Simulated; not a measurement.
According to plane-wave PAW PBEsol, BaSnO$_{3}$ in the cubic perovskite structure (Pm-3m) relaxes to a = 4.122 Å. Ba has 12 nearest neighbours from 2.91 Å (cuboctahedral); Sn has 6 nearest neighbours from 2.06 Å (octahedral). Its formation energy from the elements is -2.26 eV/atom, with no fitted shifts.

It is gapped at this level: 0.86 eV (indirect). The valence maximum lies at R and the conduction minimum at Γ. The screened hybrid HSE06 puts the gap at 2.61 eV. Gap from PBEsol with spin–orbit coupling: 0.86 eV. Electrons at the band edge weigh 0.16 mₑ (isotropic).

The bulk modulus is 151 GPa. The relaxed-ion elastic constants in GPa are C11 = 284, C12 = 84.7, C44 = 94.7. The elastic constants imply a Debye temperature near 502 K. Perturbation theory gives ε∞ = 4.96. Born charges are Ba +2.77, Sn +4.44, O -2.41 e.

Measured, for comparison: gap (eV) 2.95 [indirect, from the absorption edge of a single crystal; temperature not stated; as given in Hyung Joon Kim, Useong Kim, Tai Hoon Kim et al., Physical Review B (2012), arXiv:1207.0764] against 0.86 (0.86 with spin–orbit coupling); HSE06 2.61; a (Å) 4.116 [temperature not stated; as given in Woong-Jhae Lee, Hyung Joon Kim, Jeonghun Kang et al., Annual Review of Materials Research (2017), arXiv:1707.09778] against 4.122; ε∞ 3.30 [temperature not stated; as given in Jiangang He, Cesare Franchini, Journal of Physics Condensed Matter (2017), arXiv:1706.08159] against 4.96. The calculation is for a static lattice.

The cell was relaxed with PBEsol under the symmetry of its start. The references are the lowest solids computed at this level, not always the standard phases (solids in place of the gases). Scalar-relativistic: spin–orbit coupling is off unless named, which matters more the heavier the elements.

Potentials: the later of the program's two PAW sets.
